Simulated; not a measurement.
## Litharge PbO: how far can PBE be trusted?

Programs: an electronic-structure code.

Question: For which of these properties of litharge PbO does PBE miss the measurement, in which direction and by how much: lattice constant a, lattice parameter c, bulk modulus, formation enthalpy?

Answer: PBE is well off the measurement for the lattice constant a (+2.04 %); lattice parameter c (+11.8 %); bulk modulus (-70 %).  In between, or not called against an uncorrected reference: formation enthalpy (+0.043 eV/atom).

```csv
property,PBE,LDA,PBEsol,PBE-D3(BJ),r²SCAN,reference,PBE less reference
lattice constant a (Å),4.056,3.944,3.987,4.034,3.987,3.975*,+2.04 %
lattice parameter c (Å),5.616,4.894,5.087,4.994,5.335,5.023* (4.995–5.023),+11.8 %
bulk modulus (GPa),6.83,24.4,17.0,–,13.0,23.1*,-70 %
cohesive energy (eV/atom),4.13,5.08,4.48,–,4.08,3.45 ± 0.03,not scored
"band gap (eV), at the measured cell, all with SOC",1.16 (indirect),1.12,1.10,–,1.46,–,–
high-frequency dielectric constant,5.56,6.81,6.52,6.57,5.55,–,–
dielectric constant ε0 (ions relaxed),14.5,16.1,15.8,17.1,14.5,–,–
elastic constant C11 (GPa),51.5,80.2,67.8,64.6,66.5,–,–
elastic constant C33 (GPa),6.96,25.0,17.4,21.1,13.2,–,–
elastic constant C44 (GPa),4.82,20.0,14.0,16.4,12.8,–,–
Voigt–Reuss–Hill bulk modulus (GPa),16.0,35.2,27.0,29.1,24.3,–,–
polycrystal shear modulus (GPa),9.08,16.8,13.3,11.8,11.9,–,–
formation enthalpy (eV/atom),-1.094,-1.288,-1.112,-1.114,-1.247,-1.137*,+0.043 eV/atom
interlayer binding energy (meV/Å²),3.5,18.9,10.3,24.3,8.2,–,–
"direct gap at Γ (eV), at the measured cell, all with SOC",2.22,2.17,2.16,–,2.62,–,–
```

Where no measured value is used, PBE differs from r²SCAN by -0.30 eV in the band gap; from r²SCAN by +0.2 % in the high-frequency dielectric constant; from r²SCAN by 0.0 % in the static dielectric constant; from r²SCAN by -23 % in the elastic constant C11; from r²SCAN by -47 % in the elastic constant C33; from r²SCAN by -62 % in the elastic constant C44; from r²SCAN by -34 % in the Voigt–Reuss–Hill bulk modulus; from r²SCAN by -24 % in the Voigt–Reuss–Hill shear modulus; from r²SCAN by -57 % in the interlayer binding energy; from r²SCAN by -0.40 eV in the direct gap at Γ.

A star marks values at room or unstated temperature without corrections; heat and zero-point motion as a rule enlarge cells and lower moduli and gaps.

Called well off beyond 0.150 eV/atom for the formation enthalpy (bounds picked here from the quality of each reference); against an uncorrected reference the lattice constant a is called beyond 0.5 % where a correction would as a rule widen the miss, else beyond 3 %; against an uncorrected reference the lattice parameter c is called beyond 1 % where a correction would as a rule widen the miss, else beyond 3 %; against an uncorrected reference the bulk modulus is called beyond 10 % where a correction would as a rule widen the miss, else beyond 20 %.

Not scored: cohesive energy (spin–orbit coupling left out).

Brackets give the range of the sources taken for a reference, where it is wide.

Free atoms are spin-polarised, in the lowest state found; at levels without +SOC their spin–orbit coupling is left out.

Spin–orbit coupling is included in the two gap rows and left out of all the others, though lead is heavy; its size there isn't shown.

Differences are worked out from the printed values.

The references are measured values: lattice constant a room temperature, lattice parameter c room temperature, bulk modulus temperature unstated, cohesive energy derived from tabulated measurements, formation enthalpy room temperature.

Unless a row names a cell, each level is at its own relaxed cell.

Density-functional gaps are differences of (generalised) Kohn–Sham levels.

Caveats: LDA has no dispersion term either, though it tends to give short spacings of layers, chains or molecules (LDA); a distance lies near a switch of the dispersion term, which can move the cell (PBE-D3(BJ)); for a layered or molecular solid the relaxed cell lies over 5 % above the published volume, where the minimum can be shallow (PBE, r²SCAN); the cell comes from a level without a dispersion term, which matters for the spacing of layers, chains or molecules (PBE, PBEsol, r²SCAN); the dispersion coefficients are held fixed in the derivatives (PBE-D3(BJ)). The program's density-functional and Hartree–Fock values are scalar-relativistic unless marked +SOC, with PAW data made under PBE.

References as tabulated in Canepa et al. (2012), arXiv:1204.2842; Friedrich et al. (2018), arXiv:1811.08952. Worked out here from the CRC Handbook's enthalpies at 298 K, with a Debye model for the thermal and zero-point parts: PbO.
